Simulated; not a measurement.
**How well does each level of theory give the bulk modulus of rutile GeO2?**

Reference value: 251 GPa (measured, room temperature, not corrected to a static lattice, from measured elastic constants; as tabulated in Sevik and Bulutay (2007), arXiv:cond-mat/0610176).

**Question.** What do LDA, PBE, PBEsol, r²SCAN give, and how far is each from the reference?

**Answer.** 
```tsv
level (code)	value (GPa)	cell (Å³/atom)	difference (%)
LDA	245	9.16	-2.4
PBE	193	9.75	-23
PBEsol	221	9.42	-12.0
r²SCAN	244	9.30	-2.8
```

The reference is not for a static lattice or low temperature, so close values are not ranked against it. Off by more than 20 % (a bound picked here): PBE (-23 %).

The measured value isn't corrected to a static lattice, so vibrations enter the comparison. A static lattice is as a rule stiffer than a warm one, by over a tenth in soft solids.  Each level is taken at its own relaxed cell. Cutoffs differ between the levels. The program's density-functional and Hartree–Fock values are scalar-relativistic unless marked +SOC, with PAW data made under PBE.

Differences are worked out from the printed values.

The program is a quantum-chemistry and plane-wave code.
